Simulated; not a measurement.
# C3H5NO: a spread of methods and bases, part 2 of 2

Gaussian basis; the settings change from run to run. Earlier steps stand in the parts before.

### Step 7. PBE0-DH/def2-SVP

This run has high accuracy.

The input, in.yaml:

```yaml
crystal:
  periodic: [false, false, false]
  atoms:
    - {symbol: C, position_ang: [-0.684835, -1.098521, 0.431130]}
    - {symbol: O, position_ang: [0.665089, -0.710106, 0.304652]}
    - {symbol: C, position_ang: [0.828133, 0.659971, 0.119620]}
    - {symbol: C, position_ang: [0.281781, 1.136234, -1.160176]}
    - {symbol: N, position_ang: [-0.158416, 1.497201, -2.158345]}
    - {symbol: H, position_ang: [-1.162841, -0.593713, 1.280609]}
    - {symbol: H, position_ang: [-0.688158, -2.173274, 0.604650]}
    - {symbol: H, position_ang: [-1.252860, -0.878876, -0.480254]}
    - {symbol: H, position_ang: [0.355122, 1.241987, 0.924419]}
    - {symbol: H, position_ang: [1.900085, 0.867899, 0.136694]}
basis:
  gaussian: {orbitals: def2-SVP}
hamiltonian: {xc: {name: PBE0-DH}}
accuracy: high
```

Command:

```
$ dft run in.yaml --threads 2 --pin off --events-out ev --progress --plain --max-ram 32768MiB --backend cpu
```

Log:

```text
Functional definition: PBE0-DH
  name "PBE0-DH"
  cite "Brémond & Adamo, J. Chem. Phys. 135, 024106 (2011) doi:10.1063/1.3604569"
  cite "Perdew, Burke & Ernzerhof, Phys. Rev. Lett. 77, 3865 (1996) doi:10.1103/PhysRevLett.77.3865"
  parameter a = 1/2
  parameter c = 1/8
  exchange = (1 - a)*pbe_x + a*exact_x
  correlation = (1 - c)*pbe_c + c*(mp2_os + mp2_ss)
2309 factors; integrals over basis functions are off by at most 3.5e-9 eV
mean field evaluation 1: about -6707.7961 eV, gradient 3.8e1 eV
mean field evaluation 2: about -6708.4466 eV, gradient 3.8e1 eV
mean field evaluation 4: about -6711.4643 eV, gradient 9.4e0 eV
mean field evaluation 8: about -6711.6684 eV, gradient 8.0e-1 eV
mean field evaluation 16: about -6711.6697 eV, gradient 8.7e-5 eV
mean field -6711.66970855 eV, -246.6493124560 hartree, gradient 9.3e-8 eV, S^2 0.000000; 0 other end points of the search recorded, 0 dependent functions left out
5 core orbitals not correlated: weight in the atoms' cores, before any rotation towards them, 1.000 or more for the frozen orbitals, at most 0.000 for the correlated occupied ones
reference -6711.66970996 eV, -246.6493125080 hartree; 14, 14 occupied and 76, 76 virtual orbitals, 2309 factors
second order -25.10790788 eV of doubles, -0.00000000 eV of singles
Total energy: -6714.80819845 eV, -246.7646498324 hartree
```

Run time: 8.6 s. Hardware: 2 threads, shared host; peak memory 0.37 GiB.

### Step 8. B2PLYP/ANO-RCC-VTZP

Options: density fitting with def2-universal-jkfit, relativity set to scalar, high accuracy.

in.yaml: that of step 7 with these lines changed.

```diff
@@ -14,4 +14,5 @@
 basis:
-  gaussian: {orbitals: def2-SVP}
-hamiltonian: {xc: {name: PBE0-DH}}
+  gaussian: {orbitals: ANO-RCC-VTZP, fitting: {mean_field: def2-universal-jkfit}}
+hamiltonian: {xc: {name: B2PLYP}, pseudopotentials: {relativity: scalar}}
 accuracy: high
+output: {forces: true}
```

The command is unchanged.

Log:

```text
Functional definition: B2PLYP
  name "B2PLYP"
  cite "Grimme, J. Chem. Phys. 124, 034108 (2006) doi:10.1063/1.2148954"
  cite "Becke, Phys. Rev. A 38, 3098 (1988) doi:10.1103/PhysRevA.38.3098"
  cite "Lee, Yang & Parr, Phys. Rev. B 37, 785 (1988) doi:10.1103/PhysRevB.37.785"
  parameter a = 0.53
  parameter c = 0.27
  exchange = (1 - a)*b88_x + a*exact_x
  correlation = (1 - c)*lyp_c + c*(mp2_os + mp2_ss)
469 factors; integrals over basis functions are off by at most 5.0e-1 eV
mean field evaluation 1: about -6716.9506 eV, gradient 4.6e1 eV
mean field evaluation 2: about -6716.9531 eV, gradient 4.6e1 eV
mean field evaluation 4: about -6721.0003 eV, gradient 1.2e1 eV
mean field evaluation 8: about -6721.2914 eV, gradient 5.3e-2 eV
mean field evaluation 16: about -6721.2914 eV, gradient 1.7e-5 eV
mean field -6721.29141994 eV, -247.0029038278 hartree, gradient 9.2e-8 eV, S^2 0.000000; 0 other end points of the search recorded, 0 dependent functions left out
5 core orbitals not correlated: weight in the atoms' cores, before any rotation towards them, 1.000 or more for the frozen orbitals, at most 0.000 for the correlated occupied ones
reference -6721.29145133 eV, -247.0029049815 hartree; 14, 14 occupied and 201, 201 virtual orbitals, 469 factors
second order -30.63628592 eV of doubles, -0.00000000 eV of singles
the calculation of the forces begins
Total energy: -6729.56324853 eV, -247.3068879218 hartree
Relativity: scalar
Atom 0 at    -0.684835    -1.098521     0.431130 Å, force    -0.453345    -0.185683     0.048546 eV/Å
Atom 1 at     0.665089    -0.710106     0.304652 Å, force     0.242923    -0.217711     0.023841 eV/Å
Atom 2 at     0.828133     0.659971     0.119620 Å, force     0.228615     0.425143     0.193731 eV/Å
Atom 3 at     0.281781     1.136234    -1.160176 Å, force     0.274774    -0.221623     0.603563 eV/Å
Atom 4 at    -0.158416     1.497201    -2.158345 Å, force    -0.344264     0.285397    -0.783032 eV/Å
Atom 5 at    -1.162841    -0.593713     1.280609 Å, force     0.064210    -0.054479    -0.098947 eV/Å
Atom 6 at    -0.688158    -2.173274     0.604650 Å, force     0.003249     0.139006    -0.022238 eV/Å
Atom 7 at    -1.252860    -0.878876    -0.480254 Å, force     0.072566    -0.028852     0.112201 eV/Å
Atom 8 at     0.355122     1.241987     0.924419 Å, force     0.057941    -0.094852    -0.086492 eV/Å
Atom 9 at     1.900085     0.867899     0.136694 Å, force    -0.146667    -0.046346     0.008827 eV/Å
Dipole moment:     0.025232    -0.125903     0.650781 e Å
```

It took 55 s on 2 threads, shared host; peak memory 0.7 GiB.

Largest force 0.902 eV/Å, dipole 3.19 D.

### Step 9. r2SCAN/def2-SVP

This run has D3(BJ) with three-body dispersion.

in.yaml: that of step 8 with these lines changed.

```diff
@@ -14,5 +14,3 @@
 basis:
-  gaussian: {orbitals: ANO-RCC-VTZP, fitting: {mean_field: def2-universal-jkfit}}
-hamiltonian: {xc: {name: B2PLYP}, pseudopotentials: {relativity: scalar}}
-accuracy: high
-output: {forces: true}
+  gaussian: {orbitals: def2-SVP}
+hamiltonian: {xc: {name: r2SCAN}, dispersion: d3bjatm}
```

Same command.

Log:

```text
Functional definition: r2SCAN
  name "r2SCAN"
  cite "Furness, Kaplan, Ning, Perdew & Sun, J. Phys. Chem. Lett. 11, 8208 (2020) doi:10.1021/acs.jpclett.0c02405"
  cite "Furness, Kaplan, Ning, Perdew & Sun, J. Phys. Chem. Lett. 11, 9248 (2020) doi:10.1021/acs.jpclett.0c03077"
  parent r2scan
  parameter k0 = 0.174
  parameter k1 = 0.065
  parameter a1 = 4.9479
  exchange = r2scan_x(k0 = k0, k1 = k1, a1 = a1)
  correlation = r2scan_c
1079 factors; their error is unknown
mean field evaluation 1: about -6713.1869 eV, gradient 5.1e1 eV
mean field evaluation 2: about -6705.5358 eV, gradient 7.7e1 eV
mean field evaluation 4: about -6719.2162 eV, gradient 4.5e0 eV
mean field evaluation 8: about -6719.2683 eV, gradient 1.6e-1 eV
mean field evaluation 16: about -6719.2197 eV, gradient 9.2e-5 eV
mean field -6719.21966937 eV, -246.9267683986 hartree, gradient 2.6e-5 eV, S^2 0.000000; 0 other end points of the search recorded, 0 dependent functions left out
reference -6719.21967727 eV, -246.9267686890 hartree; 19, 19 occupied and 76, 76 virtual orbitals, 1079 factors
Total energy: -6719.26855159 eV, -246.9285647871 hartree
```

Run time: 3.6 s. Hardware: 2 threads, shared host.

### Step 10. r2SCAN/ANO-RCC-VTZP

Set apart from the defaults: atoms shaken by 0.15 Å, rVV10 dispersion, relativity set to scalar, high accuracy.

The input, in.yaml:

```yaml
crystal:
  periodic: [false, false, false]
  atoms:
    - {symbol: C, position_ang: [-0.631744, -1.057681, 0.458997]}
    - {symbol: O, position_ang: [0.378391, -0.609450, 0.317495]}
    - {symbol: C, position_ang: [0.761117, 0.763799, 0.135033]}
    - {symbol: C, position_ang: [0.282551, 0.983434, -1.204223]}
    - {symbol: N, position_ang: [-0.080496, 1.590342, -2.131846]}
    - {symbol: H, position_ang: [-1.373554, -0.767574, 1.376673]}
    - {symbol: H, position_ang: [-0.736969, -2.173724, 0.794165]}
    - {symbol: H, position_ang: [-1.289752, -0.833277, -0.428334]}
    - {symbol: H, position_ang: [0.421787, 1.280698, 0.709886]}
    - {symbol: H, position_ang: [2.125420, 0.789266, 0.110153]}
basis:
  gaussian: {orbitals: ANO-RCC-VTZP}
hamiltonian: {xc: {name: r2SCAN}, dispersion: rvv10, pseudopotentials: {relativity: scalar}}
accuracy: high
output: {forces: true}
```

The command is unchanged.

Log:

```text
Functional definition: r2SCAN+rVV10
  name "r2SCAN+rVV10"
  cite "Furness, Kaplan, Ning, Perdew & Sun, J. Phys. Chem. Lett. 11, 8208 (2020) doi:10.1021/acs.jpclett.0c02405"
  cite "Furness, Kaplan, Ning, Perdew & Sun, J. Phys. Chem. Lett. 11, 9248 (2020) doi:10.1021/acs.jpclett.0c03077"
  cite "Vydrov & Van Voorhis, J. Chem. Phys. 133, 244103 (2010) doi:10.1063/1.3521275"
  cite "Sabatini, Gorni & de Gironcoli, Phys. Rev. B 87, 041108(R) (2013) doi:10.1103/PhysRevB.87.041108"
  cite "Ning et al., Phys. Rev. B 106, 075422 (2022) doi:10.1103/PhysRevB.106.075422"
  parent "r2scan"
  parameter k0 = 0.174
  parameter k1 = 0.065
  parameter a1 = 4.9479
  exchange = r2scan_x(k0 = k0, k1 = k1, a1 = a1)
  correlation = r2scan_c + rvv10(11.95, 0.0093)
4222 factors; integrals over basis functions are off by at most 2.9e-9 eV
mean field evaluation 1: about -6712.7344 eV, gradient 7.2e1 eV
mean field evaluation 2: about -6696.4053 eV, gradient 1.1e2 eV
mean field evaluation 4: about -6722.6900 eV, gradient 1.6e1 eV
mean field evaluation 8: about -6723.2391 eV, gradient 3.5e-1 eV
mean field evaluation 16: about -6723.2393 eV, gradient 1.8e-5 eV
mean field -6723.23929725 eV, -247.0744869988 hartree, gradient 7.2e-8 eV, S^2 0.000000; 0 other end points of the search recorded, 0 dependent functions left out
the calculation of the forces begins
reference -6723.23929954 eV, -247.0744870829 hartree; 19, 19 occupied and 201, 201 virtual orbitals, 4222 factors
Total energy: -6723.23929954 eV, -247.0744870829 hartree
Relativity: scalar
Atom 0 at    -0.631744    -1.057681     0.458997 Å, force   -22.081324    -8.266196     3.554757 eV/Å
Atom 1 at     0.378391    -0.609450     0.317495 Å, force    22.034558     7.164460    -0.176662 eV/Å
Atom 2 at     0.761117     0.763799     0.135033 Å, force     9.883744   -12.673480   -12.805973 eV/Å
Atom 3 at     0.282551     0.983434    -1.204223 Å, force    -0.233832     3.404335    -1.383946 eV/Å
Atom 4 at    -0.080496     1.590342    -2.131846 Å, force     0.268215    -1.303965     0.529241 eV/Å
Atom 5 at    -1.373554    -0.767574     1.376673 Å, force     1.208531     0.686368    -0.900157 eV/Å
Atom 6 at    -0.736969    -2.173724     0.794165 Å, force     0.902228     1.103949    -1.365689 eV/Å
Atom 7 at    -1.289752    -0.833277    -0.428334 Å, force    -0.757350    -0.877758     0.152639 eV/Å
Atom 8 at     0.421787     1.280698     0.709886 Å, force    -6.848565    10.809216    12.111359 eV/Å
Atom 9 at     2.125420     0.789266     0.110153 Å, force    -4.376207    -0.046929     0.284430 eV/Å
Dipole moment:     0.371284     0.023192     0.551362 e Å
```

It took 4.6 min on 2 threads, shared host; peak memory 1.6 GiB.

Largest force 23.844 eV/Å, dipole 3.19 D.

### Step 11. All runs side by side

```
                level  charge  multiplicity               geometry  functions  energy (eV)     time
   B2PLYP/aug-pcseg-2       0             3  relaxed, point charge        345    -6723.957     21 s
      r2SCANh/cc-pVTZ       0             1                 scaled        220    -6724.161      6 s
       r2SCANh/STO-3G       0             1                relaxed         30    -6638.166    1.9 s
         PBE0/cc-pVTZ       0             1                relaxed        220    -6722.854    7.5 s
B2GP-PLYP/aug-cc-pVDZ       0             1  relaxed, point charge        160    -6721.115     22 s
     PBE0-DH/def2-SVP       0             1                relaxed         95    -6714.808    8.6 s
  B2PLYP/ANO-RCC-VTZP       0             1                relaxed        220    -6729.563     55 s
      r2SCAN/def2-SVP       0             1                relaxed         95    -6719.269    3.6 s
  r2SCAN/ANO-RCC-VTZP       0             1                 shaken        220    -6723.239  4.6 min
```

### Step 12. Outcome

This closing draws on all 2 parts.

```
                                         quantity                         value
                                             runs                             9
                                         quickest         r2SCANh/STO-3G, 1.9 s
                                          slowest  r2SCAN/ANO-RCC-VTZP, 4.6 min
spread of total energies, same state and geometry                       91.4 eV
                  dipole, same state and geometry                2.61 to 3.20 D
```

What this shows: Run time spans a factor of 148, from r2SCANh/STO-3G to r2SCAN/ANO-RCC-VTZP. The jobs differ in tasks and options as well as level. Total energies at one charge and spin differ by 91 eV between levels, so only differences within one level mean anything. At the PBE0-D4/def2-TZVP geometry and in the same state, runs without warnings or point charges leave forces up to 6.43 eV/Å (r2SCANh/STO-3G), against 23.8 eV/Å where the atoms were moved. At that geometry and state the dipole changes by 23 % between the lowest and highest value.

Hardware used for the timed runs behind this: 2 threads (processor not recorded), plus one NVIDIA H100 GPU for one of the runs. Some GPUs were shared with other jobs. The program was a development build.
